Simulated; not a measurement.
# O3 (ozone) at CCSDT(Q)/LANL2DZ (density fitting with def2-universal-jkfit, def2-SVP-rifit for correlation, nuclear model gaussian)

Aim: the energy difference between two shapes of O3 (ozone) at CCSDT(Q)/LANL2DZ (density fitting with def2-universal-jkfit, def2-SVP-rifit for correlation, nuclear model gaussian), from 2 runs. 

Program for the calculation: unnamed code.

**Experimental background.**

Q: Where does the antisymmetric stretch lie?
A: Infrared absorption in solid neon puts ν₃ at 1039 cm⁻¹ at 6.3 K [2] and at 1040.0 cm⁻¹ at 6.5 K [3]. Ozone formed when fragments of H₂O were deposited on a substrate at 10 K absorbs at 1040 cm⁻¹ [1]. These values agree within 1 cm⁻¹, although the surroundings differ.

Q: And the symmetric stretch?
A: A weak band at 1107 cm⁻¹, seen in neon at 6.3 K after laser vaporization of amorphous Mg₂SiO₄, is assigned to ν₁; the ν₁ + ν₃ combination was not seen [2].

Q: Can these bands be compared with harmonic frequencies?
A: Not directly. They are anharmonic fundamentals, and the harmonic values lie higher, by some 50 cm⁻¹ for ν₃ and 30 cm⁻¹ for ν₁.

Q: What are the rotational constants?
A: For gaseous ¹⁷O₃, high-resolution infrared spectra give A = 3.2955, B = 0.4154 and C = 0.3682 cm⁻¹ [4]. For ¹⁶O₃ the same paper quotes 3.5000, 0.4413 and 0.3909 cm⁻¹ from earlier work [4]. Both sets belong to the (001) state, with one quantum in ν₃, and so describe neither the ground state nor the equilibrium geometry. The heavier isotope accounts for the smaller constants of ¹⁷O₃.

Q: Where is the strong ultraviolet absorption?
A: The Hartley band was found at 257 nm in ozone ice, made at 22 K by irradiating a 1:1 mixture of solid O₂ and N₂ with 1 keV electrons [5]. This is a value for a molecular solid, not for the free molecule.

Sources

[1] "Water Formation through a Quantum Tunneling Surface Reaction, OH + H2, at 10 K" (2012, arXiv:1202.1035)
[2] "Cold condensation of dust in the ISM" (2015, arXiv:1502.00388)
[3] "Separate silicate and carbonaceous solids formed from mixed atomic and molecular species diffusing in neon ice" (2020, arXiv:2002.10728)
[4] "High Resolution Infrared Spectroscopy in Support of Ozone Atmospheric Monitoring and Validation of the Potential Energy Function" (2022, doi:10.3390/molecules27030911)
[5] "Vacuum ultraviolet photoabsorption spectroscopy of space-related ices: 1 keV electron irradiation of nitrogen- and oxygen-rich ices" (2020, arXiv:2008.01783)

The runs below aren't set against these values.

### Step 1. The molecule

The species is O3 (3 atoms), typed as a singlet with charge 0. SMILES: `O=[O+][O-]`. Geometry: relaxed at PBE0-D4/def2-TZVP.

Bond lengths: O1–O2 1.238 Å, O2–O3 1.238 Å. Angles: O1–O2–O3 118.4°.

### Step 2. Energy and gradient at CCSDT(Q)/LANL2DZ (density fitting with def2-universal-jkfit, def2-SVP-rifit for correlation, nuclear model gaussian)

run.yaml reads:

```yaml
crystal:
  periodic: [false, false, false]
  atoms:
    - {symbol: O, position_ang: [0.848700, -0.535900, 0.409500]}
    - {symbol: O, position_ang: [-0.228900, -0.317600, -0.159400]}
    - {symbol: O, position_ang: [-0.619800, 0.853500, -0.250100]}
basis:
  gaussian:
    orbitals: LANL2DZ.json
    fitting: {mean_field: def2-universal-jkfit, correlation: def2-SVP-rifit.json}
    nuclear_model: gaussian
magnetization: {spin_polarized: false, initial_magnetization: 0}
hamiltonian: {pseudopotentials: {relativity: none}}
correlation: {method: ccsdt_q, diis_vectors: 3}
output: {forces: true, orbitals: {seedname: orbitals}}
```

The basis set LANL2DZ is read from a file made from the Basis Set Exchange's data (not shown).

Started as:

```bash
$ dft run run.yaml --threads 1 --pin off --max-ram 2610MiB --events-out events.jsonl --progress --plain --runs-dir runs
```

The log of the run (excerpt; [...] marks lines left out):

```text
Warning: RAYON_NUM_THREADS=1 ignored (pool sized by the plan → 1); use --threads N
Functional definition: HF
  name "HF"
[...]
231 factors; integrals over basis functions are off by at most 3.6e-3 eV
144 factors; integrals over basis functions are off by at most 8.5e-2 eV
[...]
mean field -6100.98168421 eV, -224.2069415007 hartree, gradient 2.3e-6 eV, S^2 0.000000; 0 other end points of the search recorded, 0 dependent functions left out; unrestricted orbitals would lower it
unrestricted determinant -6103.18231951 eV, -224.2878133565 hartree, S^2 0.9113
3 core orbitals not correlated: weight in the atoms' cores, before any rotation towards them, 1.000 or more for the frozen orbitals, at most 0.000 for the correlated occupied ones
reference -6100.98168421 eV, -224.2069415007 hartree; 9, 9 occupied and 15, 15 virtual orbitals, 144 factors
second order -11.69905944 eV of doubles, -0.00000000 eV of singles
cycle   1  -10.27169885 eV  change    8.9e-1 eV  update   1.4e-1
[...]
cycle  23  -11.62781749 eV  change   -1.2e-6 eV  update   1.1e-6
perturbative correction -0.15470127 eV, -0.0056851669 hartree
WARN: these amplitudes may be one of several solutions (largest doubles amplitude 0.29, level shift 1.47 eV)
[...]
Total energy: -6112.76420297 eV, -224.6399410789 hartree
Atom 0 at     0.848700    -0.535900     0.409500 Å, force     6.863398    -1.627231     3.598321 eV/Å
Atom 1 at    -0.228900    -0.317600    -0.159400 Å, force    -4.170560    -5.787346    -2.904341 eV/Å
Atom 2 at    -0.619800     0.853500    -0.250100 Å, force    -2.692838     7.414577    -0.693980 eV/Å
Dipole moment:    -0.047660    -0.066122    -0.033188 e Å
```

Run time: 28 s. Hardware: 1 thread of Arm Neoverse V1, shared host; peak memory 0.24 GiB.

### Step 3. The distorted shape, same level

run.yaml: that of step 2 with these lines changed.

```diff
@@ -3,5 +3,5 @@
   atoms:
-    - {symbol: O, position_ang: [0.848700, -0.535900, 0.409500]}
-    - {symbol: O, position_ang: [-0.228900, -0.317600, -0.159400]}
-    - {symbol: O, position_ang: [-0.619800, 0.853500, -0.250100]}
+    - {symbol: O, position_ang: [0.882814, -0.590054, 0.381951]}
+    - {symbol: O, position_ang: [-0.235997, -0.275020, -0.115631]}
+    - {symbol: O, position_ang: [-0.588108, 0.709464, -0.171244]}
 basis:
```

The basis set LANL2DZ is read from a file made from the Basis Set Exchange's data (not shown).

Started as:

```bash
$ dft run run.yaml --threads 1 --pin off --max-ram 2610MiB --events-out events.jsonl --progress --plain --runs-dir runs
```

The log of the run (excerpt; [...] marks lines left out):

```text
Warning: RAYON_NUM_THREADS=1 ignored (pool sized by the plan → 1); use --threads N
[... 2 set-up lines as earlier in the session ...]
[...]
231 factors; integrals over basis functions are off by at most 3.3e-3 eV
144 factors; integrals over basis functions are off by at most 8.5e-2 eV
[...]
mean field -6099.04389539 eV, -224.1357290753 hartree, gradient 9.1e-7 eV, S^2 0.000000; 4 other end points of the search recorded, 0 dependent functions left out; unrestricted orbitals would lower it
determinant -6099.04389539 eV, -224.1357290753 hartree, with singles and doubles -6108.99702437 eV, -224.5014998188 hartree
determinant -6094.53692767 eV, -223.9701010662 hartree, with singles and doubles -6103.51906021 eV, -224.3001883490 hartree
3 core orbitals not correlated: weight in the atoms' cores, before any rotation towards them, 1.000 or more for the frozen orbitals, at most 0.000 for the correlated occupied ones
reference -6099.04389539 eV, -224.1357290753 hartree; 9, 9 occupied and 15, 15 virtual orbitals, 144 factors
second order -9.92676353 eV of doubles, -0.00000000 eV of singles
cycle   1  -9.17545440 eV  change    7.5e-1 eV  update   1.6e-1
[...]
cycle  22  -10.41166048 eV  change   -1.3e-6 eV  update   1.5e-6
perturbative correction -0.10179058 eV, -0.0037407349 hartree
[...]
Total energy: -6109.55734646 eV, -224.5220912757 hartree
Atom 0 at     0.882814    -0.590054     0.381951 Å, force     7.487728    -1.720991     3.374294 eV/Å
Atom 1 at    -0.235997    -0.275020    -0.115631 Å, force     3.292060   -29.649668    -1.812122 eV/Å
Atom 2 at    -0.588108     0.709464    -0.171244 Å, force   -10.779788    31.370659    -1.562172 eV/Å
Dipole moment:    -0.182551     0.040548    -0.082426 e Å
```

It took 28 s on 1 thread of Arm Neoverse V1, shared host; peak memory 0.24 GiB.

### Step 4. What came out

At CCSDT(Q)/LANL2DZ (density fitting with def2-universal-jkfit, def2-SVP-rifit for correlation, nuclear model gaussian), 3 core orbitals frozen:

| quantity | value |
| --- | --- |
| first shape: total energy | -224.63994 Eh |
| first shape: dipole moment (correlated density) | 0.42 D |
| first shape: HOMO energy (Hartree–Fock orbitals) | -13.50 eV |
| first shape: LUMO energy (Hartree–Fock orbitals) | -1.39 eV |
| first shape: HOMO–LUMO gap (Hartree–Fock orbitals) | 12.11 eV |
| first shape: correlation energy (3 core orbitals frozen) | -433.0 mEh |
| first shape: T1 diagnostic | 0.028 |
| first shape: largest force on an atom | 7.919 eV/Å |
| distorted shape: total energy | -224.52209 Eh |
| distorted shape: dipole moment (correlated density) | 0.98 D |
| distorted shape: HOMO energy (Hartree–Fock orbitals) | -13.55 eV |
| distorted shape: LUMO energy (Hartree–Fock orbitals) | 0.26 eV |
| distorted shape: HOMO–LUMO gap (Hartree–Fock orbitals) | 13.82 eV |
| distorted shape: correlation energy (3 core orbitals frozen) | -386.4 mEh |
| distorted shape: T1 diagnostic | 0.043 |
| distorted shape: largest force on an atom | 33.208 eV/Å |
| energy change with the atoms displaced | 3.207 eV |

What this shows: With the atoms displaced the energy rises by 3.21 eV (309 kJ/mol). The first shape isn't relaxed at this level, so the change isn't measured from a minimum. The largest force (first shape) is 7.92 eV/Å: the shape isn't a stationary point for this species at this level. The T1 diagnostic (first shape) of 0.028 is above the customary mark of 0.02, so a single reference may not serve. The restricted solution (first shape) is unstable to spin breaking: an unrestricted one lies lower. Mulliken charges (first shape) run from -0.08 on O1 to +0.17 on O2. The T1 diagnostic (distorted shape) of 0.043 is above the customary mark of 0.02, so a single reference may not serve.
